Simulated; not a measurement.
We consider chalcopyrite AgAlS2, described by r²SCAN (plane waves, PAW).

Settings: plane-wave cutoff 560 eV, 8×8×8 k mesh, Fermi–Dirac smearing 0.01 eV, no spin polarisation, scalar-relativistic PAW data made under PBE.

Cell (relaxed at this level):

```xyz
8
Lattice="-2.8651 2.8651 5.1735 2.8651 -2.8651 5.1735 2.8651 2.8651 -5.1735" Properties=species:S:1:pos:R:3 pbc="T T T"
Al     0.0000     0.0000     5.1735
Al     2.8651     0.0000     2.5867
Ag     0.0000     2.8651     2.5867
Ag     0.0000     0.0000     0.0000
S      1.1732     1.4326     6.4668
S      1.4326    -1.1732     3.8801
S      1.6919     1.4326     1.2934
S      1.4326     4.0383    -1.2934
```

Q: Give the computed band gap and bulk modulus.

A: 
band gap: 2.52 eV (on the SCF k mesh)
bulk modulus: 70.3 GPa

Measured, for comparison: band gap 3.6 eV (temperature not stated, no zero-point or thermal correction, direct or pseudo-direct at Γ; as tabulated in Ghosh et al. (2024), arXiv:2401.16805).

Note: the bulk modulus is −V dP/dV from two relaxed cells at ±2 % in volume.

Spin–orbit coupling is not included.

The computed numbers hold no vibrational or temperature effects.

It cost very roughly 9 core-minutes of CPU time.

The program is an electronic-structure code.
